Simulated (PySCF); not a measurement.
# C3H3O (SMILES O=C1[CH]C1) at UPBE0/aug-cc-pVDZ

Aim: the vertical ionisation energy of C3H3O at UPBE0/aug-cc-pVDZ, from 2 runs. Input form: a Python script.

The results are computed with PySCF 2.14.0.

### 1 The molecule

C3H3O: 7 atoms, total charge 0, spin state doublet. As SMILES, `O=C1[CH]C1`. The coordinates come from a GFN2-xTB relaxation.

Bond lengths: O1–C2 1.188 Å, C2–C3 1.346 Å, C2–C4 1.620 Å, C3–C4 1.466 Å, C3–H5 1.067 Å, C4–H6 1.082 Å, C4–H7 1.084 Å. Some angles: O1–C2–C3 163.3°, O1–C2–C4 137.9°, C3–C2–C4 58.4°, C2–C3–C4 70.2°, C2–C4–C3 51.4°, C2–C3–H5 136.5°, C4–C3–H5 132.0°, C2–C4–H6 107.4°, C2–C4–H7 128.1°, C3–C4–H6 121.1°.

### 2 A single-point energy at UPBE0/aug-cc-pVDZ

The input, run.py:

```python
from pyscf import gto, dft

system = gto.Mole()
system.atom = [
    ('O', (-1.162790, -1.651160, 0.499680)),
    ('C', (-0.314330, -0.863700, 0.230610)),
    ('C', (0.877080, -0.265310, 0.045310)),
    ('C', (-0.197300, 0.726570, -0.057930)),
    ('H', (1.747120, -0.440160, -0.547070)),
    ('H', (-0.569260, 1.241580, 0.817650)),
    ('H', (-0.380510, 1.252180, -0.988240)),
]
system.max_memory = 1860
system.spin = 1
system.basis = 'aug-cc-pvdz'
system.verbose = 4
system.charge = 0
system.build()

calc0 = dft.UKS(system)
calc0.xc = 'pbe0'
calc0.grids.level = 4
calc0.conv_tol = 1e-10
calc0.kernel()
if not calc0.converged:
    calc0 = calc0.newton().run(calc0.mo_coeff, calc0.mo_occ)

e_final = calc0.e_tot
print('Final energy', e_final)
```

Started as:

```sh
$ OMP_NUM_THREADS=1 python run.py
```

The log of the run:

```text
PySCF version 2.14.0

[INPUT] num. atoms = 7
[INPUT] num. electrons = 29
[INPUT] charge = 0
[INPUT] spin (= nelec alpha-beta = 2S) = 1
[INPUT] symmetry False subgroup None
[INPUT] Mole.unit = angstrom
[INPUT] Symbol           X                Y                Z      unit          X                Y                Z       unit  Magmom
[INPUT]  1 O     -1.162790000000  -1.651160000000   0.499680000000 AA   -2.197354640383  -3.120240187837   0.944258349923 Bohr   0.0
[INPUT]  2 C     -0.314330000000  -0.863700000000   0.230610000000 AA   -0.593997612735  -1.632156453787   0.435789741586 Bohr   0.0
[INPUT]  3 C      0.877080000000  -0.265310000000   0.045310000000 AA    1.657440989334  -0.501363238108   0.085623490704 Bohr   0.0
[INPUT]  4 C     -0.197300000000   0.726570000000  -0.057930000000 AA   -0.372842964377   1.373018310325  -0.109471834396 Bohr   0.0
[INPUT]  5 H      1.747120000000  -0.440160000000  -0.547070000000 AA    3.301578306750  -0.831781850989  -1.033812470966 Bohr   0.0
[INPUT]  6 H     -0.569260000000   1.241580000000   0.817650000000 AA   -1.075745493670   2.346246161737   1.545134565751 Bohr   0.0
[INPUT]  7 H     -0.380510000000   1.252180000000  -0.988240000000 AA   -0.719059687658   2.366277258658  -1.867502945340 Bohr   0.0

nuclear repulsion = 101.910358078677
number of shells = 47
number of NR pGTOs = 173
number of NR cGTOs = 119
basis = aug-cc-pvdz
ecp = {}

******** <class 'pyscf.dft.uks.UKS'> ********
method = UKS
initial guess = minao
damping factor = 0
level_shift factor = 0
DIIS = <class 'pyscf.scf.diis.CDIIS'>
diis_start_cycle = 1
diis_space = 8
diis_damp = 0
SCF conv_tol = 1e-10
SCF conv_tol_grad = None
SCF max_cycles = 50
direct_scf = True
direct_scf_tol = 1e-13
number electrons alpha = 15  beta = 14
XC library pyscf.dft.libxc version 7.0.0
    S. Lehtola, C. Steigemann, M. J.T. Oliveira, and M. A.L. Marques.,  SoftwareX 7, 1–5 (2018)
XC functionals = pbe0
radial grids:
    Treutler-Ahlrichs [JCP 102, 346 (1995); DOI:10.1063/1.469408] (M4) radial grids

becke partition: Becke, JCP 88, 2547 (1988); DOI:10.1063/1.454033
pruning grids: <function nwchem_prune>
grids dens level: 4
symmetrized grids: False
atomic radii adjust function: <function treutler_atomic_radii_adjust>
small_rho_cutoff = 0
Set gradient conv threshold to 1e-05
tot grids = 161208
init E= -191.726678752814
[... the frontier-level lines of each cycle are left out ...]


cycle= 1 E= -190.932112088033  delta_E= 0.795  |g|= 0.462  |ddm|= 2.94
cycle= 2 E= -190.474854598986  delta_E= 0.457  |g|= 1.15  |ddm|= 1.36
cycle= 3 E= -191.015942787318  delta_E= -0.541  |g|= 0.115  |ddm|= 1.07
cycle= 4 E= -191.021723887484  delta_E= -0.00578  |g|= 0.0574  |ddm|= 0.209
cycle= 5 E= -191.023421819421  delta_E= -0.0017  |g|= 0.0163  |ddm|= 0.072
cycle= 6 E= -191.023578094087  delta_E= -0.000156  |g|= 0.00603  |ddm|= 0.0275
cycle= 7 E= -191.023623637303  delta_E= -4.55e-05  |g|= 0.0031  |ddm|= 0.0146
cycle= 8 E= -191.02363502988  delta_E= -1.14e-05  |g|= 0.00143  |ddm|= 0.00856
cycle= 9 E= -191.023637961827  delta_E= -2.93e-06  |g|= 0.000444  |ddm|= 0.00441
cycle= 10 E= -191.023638371145  delta_E= -4.09e-07  |g|= 0.000173  |ddm|= 0.0019
cycle= 11 E= -191.023638470802  delta_E= -9.97e-08  |g|= 0.000135  |ddm|= 0.000972
cycle= 12 E= -191.023638510144  delta_E= -3.93e-08  |g|= 4.36e-05  |ddm|= 0.000636
cycle= 13 E= -191.023638519485  delta_E= -9.34e-09  |g|= 2.2e-05  |ddm|= 0.000405
cycle= 14 E= -191.023638520179  delta_E= -6.94e-10  |g|= 1.57e-05  |ddm|= 6.98e-05
cycle= 15 E= -191.023638520536  delta_E= -3.57e-10  |g|= 5.5e-06  |ddm|= 6.56e-05
cycle= 16 E= -191.023638520588  delta_E= -5.23e-11  |g|= 2.83e-06  |ddm|= 3.95e-05
Extra cycle  E= -191.02363852059  delta_E= -1.59e-12  |g|= 3.35e-06  |ddm|= 7.88e-06
converged SCF energy = -191.02363852059  <S^2> = 0.76194371  2S+1 = 2.0119083
Final energy -191.02363852058954
```

Wall time 37 s (1 thread of Arm Neoverse V2, shared host); peak memory 0.65 GiB.

### 3 The singlet cation, same level

The input, job.py:

```python
from pyscf import gto, dft

mol = gto.M(
    atom=[
    ('O', (-1.162790, -1.651160, 0.499680)),
    ('C', (-0.314330, -0.863700, 0.230610)),
    ('C', (0.877080, -0.265310, 0.045310)),
    ('C', (-0.197300, 0.726570, -0.057930)),
    ('H', (1.747120, -0.440160, -0.547070)),
    ('H', (-0.569260, 1.241580, 0.817650)),
    ('H', (-0.380510, 1.252180, -0.988240)),
],
    verbose=3,
    max_memory=1860,
    basis='aug-cc-pvdz',
    charge=1,
)

mf = dft.RKS(mol)
mf.xc = 'pbe0'
mf.conv_tol = 1e-10
mf.grids.level = 4
mf.kernel()
if not mf.converged:
    mf = mf.newton().run(mf.mo_coeff, mf.mo_occ)

e_final = mf.e_tot
print('E(%s) = %.9f' % ('PBE0', e_final))
```

Started as:

```sh
$ OMP_NUM_THREADS=1 python job.py
```

The log of the run:

```text
converged SCF energy = -190.692316729286
E(PBE0) = -190.692316729
```

Run time: 16 s. Hardware: 1 thread of Arm Neoverse V2, shared host; peak memory 0.63 GiB.

### 4 Results

Level: UPBE0/aug-cc-pVDZ.

```
                                          quantity          value
                       doublet C3H3O: total energy  -191.02364 Eh
                      doublet C3H3O: dipole moment         2.69 D
 doublet C3H3O: HOMO energy (highest over α and β)       -6.59 eV
  doublet C3H3O: LUMO energy (lowest over α and β)       -3.37 eV
                               doublet C3H3O: ⟨S²⟩          0.762
                      singlet cation: total energy  -190.69232 Eh
                       singlet cation: HOMO energy      -15.10 eV
                       singlet cation: LUMO energy      -11.46 eV
                     singlet cation: HOMO–LUMO gap        3.64 eV
vertical ionisation energy (to the singlet cation)       9.016 eV
```

Removing an electron at fixed nuclei costs 9.02 eV (208 kcal/mol). Only the singlet of the ionised species was computed; a triplet could lie lower.
